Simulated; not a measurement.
## Where is the permittivity negative?

Between its transverse and longitudinal optical frequencies a polar crystal has a negative permittivity, reflects like a metal and carries surface phonon polaritons.

3C-SiC serves as the reference. Cubic crystals with one infrared-active mode.

**Data**

Methods, by column: ω_TO: PBE, linear response at the zone centre; ε∞, ε₀: PBE, linear response, mean over directions (which differ by under 30 %).

Definitions used: Lyddane–Sachs–Teller: ω_LO = ω_TO √(ε₀/ε∞); surface mode against vacuum, where ε = −1: ω_TO √((ε₀ + 1)/(ε∞ + 1)); wavelength = 10⁴/wavenumber; width = (ω_LO − ω_TO)/ω_TO.

| crystal | ω_TO (cm⁻¹) | ε∞ | ε₀ (static) | measured ω_TO (cm⁻¹) | ω_LO by LST (cm⁻¹) | surface mode (cm⁻¹) | surface-mode wavelength (μm) | band width (%) |
|---|---|---|---|---|---|---|---|---|
| 3C-SiC, reference | 775 | 7.01 | 10.4 | 796 | 944.0 | 924.6 | 10.8 | 22 |
| Mg2Si (Fm-3m) | 273 | 15.4 | 23.4 | – | 336.5 | 333.0 | 30.0 | 23 |
| AlN (zinc blende) | 635 | 4.62 | 8.66 | – | 869.4 | 832.5 | 12.0 | 37 |
| K2S (anti-fluorite) | 156 | 3.10 | 6.39 | – | 224.0 | 209.4 | 47.8 | 44 |
| Be2C (Fm-3m) | 634 | 6.98 | 14.9 | – | 926.3 | 894.9 | 11.2 | 46 |
| CsCl (CsCl type) | 74 | 2.74 | 10.3 | 106 | 143.5 | 128.6 | 77.8 | 94 |
| CaF2 (fluorite) | 228 | 2.26 | 8.73 | – | 448.1 | 393.9 | 25.4 | 97 |

Runs started from generated or typed cells of the structure named: 3C-SiC; AlN; CsCl; CaF2. Over 15 meV/atom above the lowest phase of their formula at hand: AlN (24 meV/atom, r²SCAN). Spin–orbit coupling is left out unless named.

**Worked example**

Worked for CsCl:

ω_LO = 74 × √(10.3/2.74) = 143.5 cm⁻¹; surface mode: 74 × √((10.3 + 1)/(2.74 + 1)) = 128.6 cm⁻¹; surface-mode wavelength: 10⁴/128.6 = 77.8 μm; band width: 100 × (143.5 − 74)/74 = 94 %.

**Result**

In order of band width, highest first: CaF2 (97 ± 6.3) ≈ CsCl (94 ± 6.2), Be2C (46 ± 4.7) ≈ K2S (44 ± 4.6), AlN (37 ± 4.4), Mg2Si (23 ± 4.0) ≈ 3C-SiC (22 ± 3.9). The ± follows from allowances picked for this note (ω_TO 3 %, ε∞ 4 %, ε₀ 5 %, 0.5 % on the figure itself), carried to first order and added in quadrature; ≈ joins neighbours closer than their two ± added in quadrature. On this figure 5 of 6 candidates do clearly better than the reference.

Band width falls with ε∞ in these rows (rank correlation −0.86 over 7 rows). The usual reason: a large electronic permittivity screens the longitudinal field.

ω_TO, computed minus measured: 3C-SiC −3 %, CsCl −30 %. The miss passes 2.5 times the allowance (10 % at least for gaps, and where none is set) for CsCl; the cause may lie in the method, in the phase or state computed, or in the measured entry. If the computed mode is too soft, ε₀ and the band width of CsCl come out too large, by more than the ± given above, and its place beside CaF2 is unsure.

**Caveats**

Damping, which sets the quality of the modes, is not computed. Where several phases of a formula are at hand, those over 0.1 eV/atom above the lowest were not drawn (by r²SCAN where it compared them, else by the largest value; a layered or molecular lowest phase counts only with a dispersion term); other phases could lie lower still. The rows are a sample and no shortlist: familiar crystals first, some related and some not, whatever their agreement with measurement; tables with many equal figures were not kept. Limits of the draw: cubic crystals with one polar mode, ε₀ over 1.03 ε∞; for ε, values under 300, no layered crystals; no unfamiliar magnets, and cubic perovskites only if shown or known to be stable. As a rule kept out of such tables: 4f compounds, open-shell compounds run without a Hubbard term, cells found unstable in the tests at hand, cells close to a higher symmetry, and runs set to a pressure or over 12 % in volume from the crystal's fullest run. A dash marks a value that is not given here.

A measured value of the kinds listed is shown where the reference table holds a checked lead value of that kind for the structure, not marked there as doubtful, approximate or recalled, whatever its agreement with ours; values from the Materials Project, the COD, web pages and sources after 2024 are not used, and direct gaps only where our runs find the gap direct. Sources of the measured entries: 3C-SiC ω_TO (temperature not stated), as given in Wang et al. 1996, arXiv:mtrl-th/9510002. CsCl ω_TO (temperature not stated), as given in arXiv:cond-mat/9408044. Differences from them hold thermal and zero-point effects unless the basis says static lattice.
